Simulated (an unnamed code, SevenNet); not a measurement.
# Ladder of methods for the formation enthalpy of zinc-blende AlAs

Reference value: -0.61 eV/atom (measured, 298 K, no zero-point or thermal correction; as tabulated in Zhang et al. (2018), doi:10.1038/s41524-018-0065-z).

Task: What do SevenNet-0, SevenNet-l3i5, LDA, PBE, PBEsol, PBE-D3(BJ), PBE-D4, rVV10 and HSE06 give, and how far is each from the reference?

Result: 
```
level (code)         value (eV/atom)  difference (eV/atom)
-------------------  ---------------  --------------------
SevenNet-0                    -0.497                +0.113
SevenNet-l3i5                 -0.507                +0.103
LDA (unnamed code)                  -0.470                +0.140
PBE (unnamed code)                  -0.488                +0.122
PBEsol (unnamed code)               -0.435                +0.175
PBE-D3(BJ) (unnamed code)           -0.418                +0.192
PBE-D4 (unnamed code)               -0.419                +0.191
rVV10 (unnamed code)                -0.497                +0.113
HSE06 (unnamed code)                -0.610                 0.000
```

Once the reference is moved by up to 0.030 eV/atom (a margin picked here for doubts on the reference and the settings, and for temperature and zero-point motion) and values within 0.010 eV/atom count as equal, the nearest is HSE06 (0.000 eV/atom). By the same margin the farthest can be PBE-D3(BJ) (+0.192 eV/atom) or PBE-D4 (+0.191 eV/atom).

The measured value isn't corrected to a static lattice, so vibrations enter the comparison.  HSE06: exact exchange on metals is sensitive to the k mesh and can open a false gap. AlAs is taken at each level's own relaxed cell. The unnamed code's density-functional and Hartree–Fock values are scalar-relativistic unless marked +SOC, with PAW data made under PBE.

Machine-learned potentials (SevenNet-0, SevenNet-l3i5) are trained on DFT data: a solid inside that data is no test of them.

Differences are worked out from the printed values.

The unnamed code is a first-principles code.
